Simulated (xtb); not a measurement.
xtb input (GFN2-xTB):

```bash
xtb mol.xyz --gfn 2 --sp --chrg 0 --uhf 1
```
mol.xyz:
```
6

C     -0.00108478     0.01125913     0.11444147
C     -0.01259876     0.13076463     1.32913478
C      0.01178222    -0.12228971    -1.24299295
H     -0.02261568     0.23473201     2.38589352
H      0.94544728    -0.15717806    -1.78780376
H     -0.91142373    -0.19595820    -1.80158956
```

Output:

```
-----------------------------------------------------------
     |                   =====================                   |
     |                           x T B                           |
     |                   =====================                   |
     |                         S. Grimme                         |
     |          Mulliken Center for Theoretical Chemistry        |
     |                    University of Bonn                     |
      -----------------------------------------------------------

   xtb is free software: you can redistribute it and/or modify it under
   the terms of the GNU Lesser General Public License as published by
   the Free Software Foundation, either version 3 of the License, or
   (at your option) any later version.

   xtb is distributed in the hope that it will be useful,
   but WITHOUT ANY WARRANTY; without even the implied warranty of
   MERCHANTABILITY or FITNESS FOR A PARTICULAR PURPOSE.  See the
   GNU Lesser General Public License for more details.

   Cite this work as:
   * C. Bannwarth, E. Caldeweyher, S. Ehlert, A. Hansen, P. Pracht,
     J. Seibert, S. Spicher, S. Grimme, WIREs Comput. Mol. Sci., 2020, 11,
     e01493. DOI: 10.1002/wcms.1493

   for GFN2-xTB:
   * C. Bannwarth, S. Ehlert and S. Grimme., J. Chem. Theory Comput., 2019,
     15, 1652-1671. DOI: 10.1021/acs.jctc.8b01176
   for GFN1-xTB:
   * S. Grimme, C. Bannwarth, P. Shushkov, J. Chem. Theory Comput., 2017,
     13, 1989-2009. DOI: 10.1021/acs.jctc.7b00118
   for GFN0-xTB:
   * P. Pracht, E. Caldeweyher, S. Ehlert, S. Grimme, ChemRxiv, 2019, preprint.
     DOI: 10.26434/chemrxiv.8326202.v1
   for GFN-FF:
   * S. Spicher and S. Grimme, Angew. Chem. Int. Ed., 2020, 59, 15665-15673.
     DOI: 10.1002/anie.202004239

   for ALPB and GBSA implicit solvation:
   * S. Ehlert, M. Stahn, S. Spicher, S. Grimme, J. Chem. Theory Comput.,
     2021, 17, 4250-4261. DOI: 10.1021/acs.jctc.1c00471

   for ddCOSMO and CPCM-X implicit solvation:
   * M. Stahn, S. Ehlert, S. Grimme, J. Phys. Chem. A,
     2023, XX, XXXX-XXXX. DOI: 10.1021/acs.jpca.3c04382

   for DFT-D4:
   * E. Caldeweyher, C. Bannwarth and S. Grimme, J. Chem. Phys., 2017,
     147, 034112. DOI: 10.1063/1.4993215
   * E. Caldeweyher, S. Ehlert, A. Hansen, H. Neugebauer, S. Spicher,
     C. Bannwarth and S. Grimme, J. Chem. Phys., 2019, 150, 154122.
     DOI: 10.1063/1.5090222
   * E. Caldeweyher, J.-M. Mewes, S. Ehlert and S. Grimme, Phys. Chem. Chem. Phys.
     2020, 22, 8499-8512. DOI: 10.1039/D0CP00502A

   for sTDA-xTB:
   * S. Grimme and C. Bannwarth, J. Chem. Phys., 2016, 145, 054103.
     DOI: 10.1063/1.4959605

   in the mass-spec context:
   * V. Asgeirsson, C. Bauer and S. Grimme, Chem. Sci., 2017, 8, 4879.
[...]
        12                          0.1789342               4.8690
        13                          0.3123939               8.5007
       ...                                ...                  ...
        15                          1.3680688              37.2270
      -------------------------------------------------------------
                  HL-Gap            0.1635435 Eh            4.4502 eV
             Fermi-level           -0.3049117 Eh           -8.2971 eV

 SCC (total)                   0 d,  0 h,  0 min,  0.008 sec
 SCC setup                      ...        0 min,  0.000 sec (  1.051%)
 Dispersion                     ...        0 min,  0.000 sec (  0.404%)
 classical contributions        ...        0 min,  0.000 sec (  0.181%)
 integral evaluation            ...        0 min,  0.000 sec (  3.322%)
 iterations                     ...        0 min,  0.007 sec ( 84.707%)
 molecular gradient             ...        0 min,  0.001 sec (  7.166%)
 printout                       ...        0 min,  0.000 sec (  3.013%)

         :::::::::::::::::::::::::::::::::::::::::::::::::::::
         ::                     SUMMARY                     ::
         :::::::::::::::::::::::::::::::::::::::::::::::::::::
         :: total energy              -7.802717080510 Eh    ::
         :: gradient norm              0.015842881273 Eh/a0 ::
         :: HOMO-LUMO gap              4.450244661810 eV    ::
         ::.................................................::
         :: SCC energy                -7.997025870831 Eh    ::
         :: -> isotropic ES            0.001606115299 Eh    ::
         :: -> anisotropic ES         -0.000365654515 Eh    ::
         :: -> anisotropic XC          0.013733172101 Eh    ::
         :: -> dispersion             -0.001910850722 Eh    ::
         :: repulsion energy           0.194308790322 Eh    ::
         :: add. restraining           0.000000000000 Eh    ::
         :: total charge              -0.000000000000 e     ::
         :::::::::::::::::::::::::::::::::::::::::::::::::::::

           -------------------------------------------------
          |                Property Printout                |
           -------------------------------------------------

    * Orbital Energies and Occupations

         #    Occupation            Energy/Eh            Energy/eV
      -------------------------------------------------------------
         1        2.0000           -0.6138707             -16.7043
         2        2.0000           -0.5851983             -15.9241
         3        2.0000           -0.5203141             -14.1585
         4        2.0000           -0.4901390             -13.3374
         5        2.0000           -0.4757438             -12.9456
         6        2.0000           -0.4431658             -12.0592
         7        2.0000           -0.4050334             -11.0215
         8        1.0000           -0.3260522              -8.8723 (HOMO)
         9                         -0.1625088              -4.4221 (LUMO)
        10                         -0.1139159              -3.0998
        11                          0.0688438               1.8733
        12                          0.1789342               4.8690
        13                          0.3123939               8.5007
        14                          0.4384503              11.9308
        15                          1.3680688              37.2270
      -------------------------------------------------------------
Note: The following floating-point exceptions are signalling: IEEE_UNDERFLOW_FLAG IEEE_DENORMAL
normal termination of xtb
                  HL-Gap            0.1635435 Eh            4.4502 eV
             Fermi-level           -0.3049117 Eh           -8.2971 eV

     #   Z          covCN         q      C6AA      α(0)
     1   6 C        1.961    -0.001    31.091     9.005
     2   6 C        1.909    -0.099    33.830     9.393
     3   6 C        2.832    -0.083    30.055     8.984
     4   1 H        0.927     0.076     2.016     2.220
     5   1 H        0.925     0.053     2.286     2.364
     6   1 H        0.925     0.053     2.286     2.364

 Mol. C6AA /au·bohr⁶  :        454.329103
 Mol. C8AA /au·bohr⁸  :      11275.530191
 Mol. α(0) /au        :         34.331059

Wiberg/Mayer (AO) data.
largest (>0.10) Wiberg bond orders for each atom

 ---------------------------------------------------------------------------
     #   Z sym  total        # sym  WBO       # sym  WBO       # sym  WBO
 ---------------------------------------------------------------------------
     1   6 C    3.982 --     2 C    2.547     3 C    1.419
     2   6 C    3.829 --     1 C    2.547     4 H    0.972     3 C    0.246
     3   6 C    3.601 --     1 C    1.419     6 H    0.961     5 H    0.961
                             2 C    0.246
     4   1 H    0.994 --     2 C    0.972
     5   1 H    0.997 --     3 C    0.961
     6   1 H    0.997 --     3 C    0.961
 ---------------------------------------------------------------------------

Topologies differ in total number of bonds
Writing topology from bond orders to xtbtopo.mol

molecular dipole:
                 x           y           z       tot (Debye)
 q only:        0.001      -0.007      -0.067
   full:        0.000      -0.005      -0.053       0.134
molecular quadrupole (traceless):
                xx          xy          yy          xz          yz          zz
 q only:       -0.528       0.008      -0.990      -0.020       0.249       1.518
  q+dip:       -1.845       0.032      -3.707      -0.074       0.920       5.552
   full:       -1.054       0.017      -2.045      -0.042       0.511       3.100

           -------------------------------------------------
          | TOTAL ENERGY               -7.802717080510 Eh   |
          | GRADIENT NORM               0.015842881273 Eh/α |
          | HOMO-LUMO GAP               4.450244661810 eV   |
           -------------------------------------------------

------------------------------------------------------------------------
------------------------------------------------------------------------
 total:
 SCF:
```
